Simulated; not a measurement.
# Si(SiH3)H3 (Si₂H₆): one molecule under many settings

How do the results and run time of Si(SiH3)H3 (Si₂H₆) respond when the settings are drawn wide?

Method: the settings change from run to run; program: unnamed code, Gaussian basis.

## Step 1: The geometry

The structure was relaxed beforehand with PBE-D4 in a triple-zeta def2 set.

8 atoms, charge 0, spin multiplicity 1.

Atoms are counted from 1 here; the program's logs count them from 0.

Bond lengths: Si1–Si2 2.346 Å, Si1–H6 1.497 Å, Si1–H7 1.497 Å, Si1–H8 1.497 Å, Si2–H3 1.497 Å, Si2–H4 1.497 Å, Si2–H5 1.497 Å. Angles: Si2–Si1–H6 110.3°, Si2–Si1–H7 110.3°, Si2–Si1–H8 110.3°, H6–Si1–H7 108.6°, H6–Si1–H8 108.6°, H7–Si1–H8 108.6°, Si1–Si2–H3 110.3°, Si1–Si2–H4 110.3°, Si1–Si2–H5 110.3°, H3–Si2–H4 108.6°, H3–Si2–H5 108.6°, H4–Si2–H5 108.6°.

## Step 2: wB97X-V/6-31++G**

Options: charge -1, multiplicity 2, restricted open-shell orbitals, atoms shaken by 0.03 Å.

File in.yaml:

```yaml
crystal:
  periodic: [false, false, false]
  atoms:
    - {symbol: Si, position_ang: [0.018422, 0.007519, -1.157047]}
    - {symbol: Si, position_ang: [-0.028259, 0.028009, 1.167031]}
    - {symbol: H, position_ang: [0.802535, 1.164425, 1.697971]}
    - {symbol: H, position_ang: [0.658843, -1.280957, 1.677739]}
    - {symbol: H, position_ang: [-1.395667, 0.062387, 1.708172]}
    - {symbol: H, position_ang: [1.425263, -0.089631, -1.659075]}
    - {symbol: H, position_ang: [-0.663648, 1.251625, -1.711844]}
    - {symbol: H, position_ang: [-0.801076, -1.164028, -1.701264]}
basis:
  gaussian: {orbitals: "6-31++G**"}
total_charge: -1
magnetization: {spin_polarized: false, initial_magnetization: 1}
hamiltonian: {xc: {name: wB97X-V}}
scf: {omitted_lower_state_checks: [starts]}
output: {forces: true}
```

The run is started by

```
$ dft run in.yaml --threads 2 --pin off --events-out ev --progress --plain --max-ram 4352MiB
```

Standard output, shortened:

```text
Functional definition: wB97X-V
  name "wB97X-V"
  cite "Mardirossian & Head-Gordon, Phys. Chem. Chem. Phys. 16, 9904 (2014) doi:10.1039/C3CP54374A"
  cite "Becke, J. Chem. Phys. 107, 8554 (1997) doi:10.1063/1.475007"
  cite "Vydrov & Van Voorhis, J. Chem. Phys. 133, 244103 (2010) doi:10.1063/1.3521275"
[...]
      + integral(e_c_pw_opposite_spin*poly(b97_u_opposite, cos0, cos1)) + vv10(b, c)
[...]
721 factors; integrals over basis functions are off by at most 1.5e-3 eV
237 factors; integrals over basis functions are off by at most 1.6e-5 eV
[...]
a density is far from that of the atoms, so the factors are made again for it
755 factors; integrals over basis functions are off by at most 9.7e-4 eV
244 factors; integrals over basis functions are off by at most 1.5e-5 eV
mean field -15848.09911702 eV, -582.4069003231 hartree, gradient 1.2e-6 eV, S^2 0.750000; 0 other end points of the search recorded, 0 dependent functions left out
[...]
reference -15848.09911950 eV, -582.4069004143 hartree; 18, 17 occupied and 64, 65 virtual orbitals, 755 factors
Total energy: -15848.09911950 eV, -582.4069004143 hartree
Atom 0 at     0.018422     0.007519    -1.157047 Å, force    -0.761983     0.020054    -0.574558 eV/Å
Atom 1 at    -0.028259     0.028009     1.167031 Å, force     1.090904    -0.850171     0.399822 eV/Å
Atom 2 at     0.802535     1.164425     1.697971 Å, force    -0.193404    -0.041671    -0.060204 eV/Å
Atom 3 at     0.658843    -1.280957     1.677739 Å, force    -0.440190     0.746647    -0.338514 eV/Å
Atom 4 at    -1.395667     0.062387     1.708172 Å, force    -0.389343     0.100060     0.115751 eV/Å
Atom 5 at     1.425263    -0.089631    -1.659075 Å, force    -0.008943     0.029503     0.015549 eV/Å
Atom 6 at    -0.663648     1.251625    -1.711844 Å, force     0.342219    -0.293962     0.181152 eV/Å
Atom 7 at    -0.801076    -1.164028    -1.701264 Å, force     0.360740     0.289541     0.261003 eV/Å
Dipole moment:     0.013111    -0.016304    -0.000044 e Å
Checks for a lower state left out: starts
```

Wall time 37 s (2 threads of Intel Xeon Platinum 8375C at 2.90GHz, shared host).

Largest force 1.440 eV/Å.

## Step 3: wB97M-V/def2-mTZVP

Options: charge +1, multiplicity 2.

File in.yaml:

```yaml
crystal:
  periodic: [false, false, false]
  atoms:
    - {symbol: Si, position_ang: [-0.003395, 0.007754, -1.172800]}
    - {symbol: Si, position_ang: [0.003398, -0.007764, 1.172798]}
    - {symbol: H, position_ang: [0.782254, 1.156997, 1.698627]}
    - {symbol: H, position_ang: [0.627911, -1.268465, 1.683083]}
    - {symbol: H, position_ang: [-1.395464, 0.077890, 1.697797]}
    - {symbol: H, position_ang: [1.396888, -0.051699, -1.697633]}
    - {symbol: H, position_ang: [-0.651298, 1.256599, -1.683081]}
    - {symbol: H, position_ang: [-0.760283, -1.171321, -1.698801]}
basis:
  gaussian: {orbitals: def2-mTZVP}
total_charge: 1
magnetization: {spin_polarized: true, initial_magnetization: 1}
hamiltonian: {xc: {name: wB97M-V}}
output: {forces: true}
```

Same command.

Standard output, shortened:

```text
Functional definition: wB97M-V
  name "wB97M-V"
  cite "Mardirossian & Head-Gordon, J. Chem. Phys. 144, 214110 (2016) doi:10.1063/1.4952647"
  cite "Becke, J. Chem. Phys. 107, 8554 (1997) doi:10.1063/1.475007"
  cite "Vydrov & Van Voorhis, J. Chem. Phys. 133, 244103 (2010) doi:10.1063/1.3521275"
  # Of w^i u^j: cxij and so on, Table III.
[...]
  gx(w, u) = 1 - cx + cx01*u + cx10*w
  gss(w, u) = css00 + css04*u^4 + css10*w + css20*w^2 + css43*w^4*u^3
  gos(w, u) = cos00 + cos10*w + (cos20 + cos21*u)*w^2 + (cos60 + cos61*u)*w^6
[...]
      + integral(e_c_pw_mod_opposite_spin*gos(b97_w_opposite, b97_u_opposite)) + vv10(b, c)
584 factors; integrals over basis functions are off by at most 8.7e-4 eV
246 factors; integrals over basis functions are off by at most 5.4e-6 eV
[...]
mean field -15839.94689447 eV, -582.1073116701 hartree, gradient 6.3e-5 eV, S^2 0.751026; 2 other end points of the search recorded, 0 dependent functions left out
[...]
reference -15839.94694595 eV, -582.1073135622 hartree; 17, 16 occupied and 45, 46 virtual orbitals, 584 factors
Total energy: -15839.94694595 eV, -582.1073135622 hartree
Atom 0 at    -0.003395     0.007754    -1.172800 Å, force    -0.012188     0.027551    -4.150404 eV/Å
Atom 1 at     0.003398    -0.007764     1.172798 Å, force     0.012192    -0.027455     4.150401 eV/Å
Atom 2 at     0.782254     1.156997     1.698627 Å, force    -0.044490    -0.056341    -0.824504 eV/Å
Atom 3 at     0.627911    -1.268465     1.683083 Å, force    -0.034817     0.072852    -0.823743 eV/Å
Atom 4 at    -1.395464     0.077890     1.697797 Å, force     0.072099    -0.000135    -0.824588 eV/Å
Atom 5 at     1.396888    -0.051699    -1.697633 Å, force    -0.072273    -0.002974     0.824570 eV/Å
Atom 6 at    -0.651298     1.256599    -1.683081 Å, force     0.037576    -0.071480     0.823752 eV/Å
Atom 7 at    -0.760283    -1.171321    -1.698801 Å, force     0.041901     0.057982     0.824516 eV/Å
Dipole moment:     0.000001    -0.000003     0.000001 e Å
```

Wall time 4.5 s (2 threads of Intel Xeon Platinum 8375C at 2.90GHz, shared host).

Largest force 4.151 eV/Å, ⟨S²⟩ 0.751.

## Step 4: PBEsol/cc-pVDZ

in.yaml: that of step 3 with these lines changed.

```diff
@@ -12,6 +12,4 @@
 basis:
-  gaussian: {orbitals: def2-mTZVP}
-total_charge: 1
-magnetization: {spin_polarized: true, initial_magnetization: 1}
-hamiltonian: {xc: {name: wB97M-V}}
+  gaussian: {orbitals: cc-pVDZ}
+hamiltonian: {xc: {name: PBEsol}}
 output: {forces: true}
```

Launched as before.

Standard output, shortened:

```text
Functional definition: PBEsol
  name "PBEsol"
  cite "Perdew et al., Phys. Rev. Lett. 100, 136406 (2008) doi:10.1103/PhysRevLett.100.136406"
  cite "Perdew, Burke & Ernzerhof, Phys. Rev. Lett. 77, 3865 (1996) doi:10.1103/PhysRevLett.77.3865"
  parent pbesol
[...]
824 factors; their error is unknown
[...]
mean field -15813.46864897 eV, -581.1342540956 hartree, gradient 2.6e-5 eV, S^2 0.000000; 0 other end points of the search recorded, 0 dependent functions left out
[...]
reference -15813.46868770 eV, -581.1342555191 hartree; 17, 17 occupied and 49, 49 virtual orbitals, 824 factors
Total energy: -15813.46868770 eV, -581.1342555191 hartree
Atom 0 at    -0.003395     0.007754    -1.172800 Å, force     0.000692    -0.001763     0.249404 eV/Å
Atom 1 at     0.003398    -0.007764     1.172798 Å, force    -0.000690     0.001838    -0.249402 eV/Å
Atom 2 at     0.782254     1.156997     1.698627 Å, force     0.142192     0.214230     0.092049 eV/Å
Atom 3 at     0.627911    -1.268465     1.683083 Å, force     0.115365    -0.230994     0.089124 eV/Å
Atom 4 at    -1.395464     0.077890     1.697797 Å, force    -0.256810     0.014873     0.091882 eV/Å
Atom 5 at     1.396888    -0.051699    -1.697633 Å, force     0.256972    -0.011798    -0.091863 eV/Å
Atom 6 at    -0.651298     1.256599    -1.683081 Å, force    -0.118121     0.229572    -0.089114 eV/Å
Atom 7 at    -0.760283    -1.171321    -1.698801 Å, force    -0.139599    -0.215959    -0.092080 eV/Å
Dipole moment:     0.000002    -0.000004     0.000000 e Å
```

Run time: 0.75 s. Hardware: 2 threads of Intel Xeon Platinum 8375C at 2.90GHz, shared host.

Largest force 0.273 eV/Å, dipole 0.00 D.

## Step 5: BLYP/cc-pVDZ

Options: D4 dispersion.

in.yaml: that of step 4 with these lines changed.

```diff
@@ -13,3 +13,4 @@
   gaussian: {orbitals: cc-pVDZ}
-hamiltonian: {xc: {name: PBEsol}}
+hamiltonian: {xc: {name: BLYP}, dispersion: d4}
+scf: {omitted_lower_state_checks: [starts]}
 output: {forces: true}
```

Launched as before.

Standard output, shortened:

```text
Functional definition: BLYP
  name "BLYP"
  cite "Becke, Phys. Rev. A 38, 3098 (1988) doi:10.1103/PhysRevA.38.3098"
  cite "Lee, Yang & Parr, Phys. Rev. B 37, 785 (1988) doi:10.1103/PhysRevB.37.785"
[...]
824 factors; their error is unknown
[...]
mean field -15851.56244289 eV, -582.5341752011 hartree, gradient 5.7e-5 eV, S^2 0.000000; 0 other end points of the search recorded, 0 dependent functions left out
[...]
reference -15851.56280394 eV, -582.5341884698 hartree; 17, 17 occupied and 49, 49 virtual orbitals, 824 factors
Total energy: -15851.84591918 eV, -582.5445927629 hartree
Atom 0 at    -0.003395     0.007754    -1.172800 Å, force    -0.000218     0.000246    -0.057642 eV/Å
Atom 1 at     0.003398    -0.007764     1.172798 Å, force     0.000208    -0.000163     0.057645 eV/Å
Atom 2 at     0.782254     1.156997     1.698627 Å, force     0.083444     0.126324     0.059054 eV/Å
Atom 3 at     0.627911    -1.268465     1.683083 Å, force     0.068291    -0.135925     0.057271 eV/Å
Atom 4 at    -1.395464     0.077890     1.697797 Å, force    -0.151266     0.008356     0.058921 eV/Å
Atom 5 at     1.396888    -0.051699    -1.697633 Å, force     0.151319    -0.007292    -0.058918 eV/Å
Atom 6 at    -0.651298     1.256599    -1.683081 Å, force    -0.069253     0.135414    -0.057260 eV/Å
Atom 7 at    -0.760283    -1.171321    -1.698801 Å, force    -0.082525    -0.126960    -0.059071 eV/Å
Dipole moment:     0.000002    -0.000005     0.000001 e Å
Checks for a lower state left out: starts
```

Wall time 0.75 s (2 threads of Intel Xeon Platinum 8375C at 2.90GHz, shared host).

Largest force 0.163 eV/Å, dipole 0.00 D.

## Step 6: revPBE0/6-31G

Options: charge +1, multiplicity 2, a grid of angular degree 47, high accuracy.

in.yaml: that of step 5 with these lines changed.

```diff
@@ -12,5 +12,6 @@
 basis:
-  gaussian: {orbitals: cc-pVDZ}
-hamiltonian: {xc: {name: BLYP}, dispersion: d4}
-scf: {omitted_lower_state_checks: [starts]}
-output: {forces: true}
+  gaussian: {orbitals: 6-31G, final_grid: {core_spheres: 20, valence_spheres: 16, degree: 47}}
+total_charge: 1
+magnetization: {spin_polarized: true, initial_magnetization: 1}
+hamiltonian: {xc: {name: revPBE0}}
+accuracy: high
```

Same command.

Standard output, shortened:

```text
Functional definition: revPBE0
  name "revPBE0"
  cite "Zhang & Yang, Phys. Rev. Lett. 80, 890 (1998) doi:10.1103/PhysRevLett.80.890"
  cite "Adamo & Barone, J. Chem. Phys. 110, 6158 (1999) doi:10.1063/1.478522"
  cite "Perdew, Burke & Ernzerhof, Phys. Rev. Lett. 77, 3865 (1996) doi:10.1103/PhysRevLett.77.3865"
[...]
929 factors; integrals over basis functions are off by at most 3.9e-9 eV
[...]
mean field -15836.54358802 eV, -581.9822424651 hartree, gradient 5.6e-8 eV, S^2 0.751053; 2 other end points of the search recorded, 0 dependent functions left out
reference -15836.54359155 eV, -581.9822425946 hartree; 17, 16 occupied and 21, 22 virtual orbitals, 929 factors
Total energy: -15836.54359155 eV, -581.9822425946 hartree
```

Wall time 2.4 s (2 threads of Intel Xeon Platinum 8375C at 2.90GHz, shared host).

⟨S²⟩ 0.751.

## Step 7: B97M-V/6-31G*

Set apart from the defaults: the search for lower states set to off.

in.yaml: that of step 6 with these lines changed.

```diff
@@ -12,6 +12,4 @@
 basis:
-  gaussian: {orbitals: 6-31G, final_grid: {core_spheres: 20, valence_spheres: 16, degree: 47}}
-total_charge: 1
-magnetization: {spin_polarized: true, initial_magnetization: 1}
-hamiltonian: {xc: {name: revPBE0}}
-accuracy: high
+  gaussian: {orbitals: "6-31G*"}
+hamiltonian: {xc: {name: B97M-V}}
+scf: {lower_state_search: off}
```

Same command.

Standard output, shortened:

```text
Functional definition: B97M-V
  name "B97M-V"
  cite "Mardirossian & Head-Gordon, J. Chem. Phys. 142, 074111 (2015) doi:10.1063/1.4907719"
  cite "Becke, J. Chem. Phys. 107, 8554 (1997) doi:10.1063/1.475007"
  cite "Vydrov & Van Voorhis, J. Chem. Phys. 133, 244103 (2010) doi:10.1063/1.3521275"
  # Of w^i u^j: cxij and so on, Table III.
[...]
  gx(w, u) = cx00 + cx01*u + cx02*u^2 + (cx10 + cx11*u)*w
  gss(w, u) = css00 + css02*u^2 + css10*w + (css32*w^3 + css42*w^4)*u^2
  gos(w, u) = cos00 + cos01*u + cos03*u^3 + cos10*w + cos32*w^3*u^2
[...]
      + integral(e_c_pw_mod_opposite_spin*gos(b97_w_opposite, b97_u_opposite)) + vv10(b, c)
[...]
522 factors; integrals over basis functions are off by at most 9.5e-4 eV
[...]
mean field -15847.61941757 eV, -582.3892716935 hartree, gradient 2.7e-6 eV, S^2 0.000000; 0 other end points of the search recorded, 0 dependent functions left out
reference -15847.61947195 eV, -582.3892736917 hartree; 17, 17 occupied and 33, 33 virtual orbitals, 522 factors
Total energy: -15847.61947195 eV, -582.3892736917 hartree
Checks for a lower state left out: stability, starts, cluster_reference, orbital_swaps, neighbouring_geometries, increment
```

Wall time 1.2 s (2 threads of Intel Xeon Platinum 8375C at 2.90GHz, shared host).

(Part 1 of 2 ends here.)
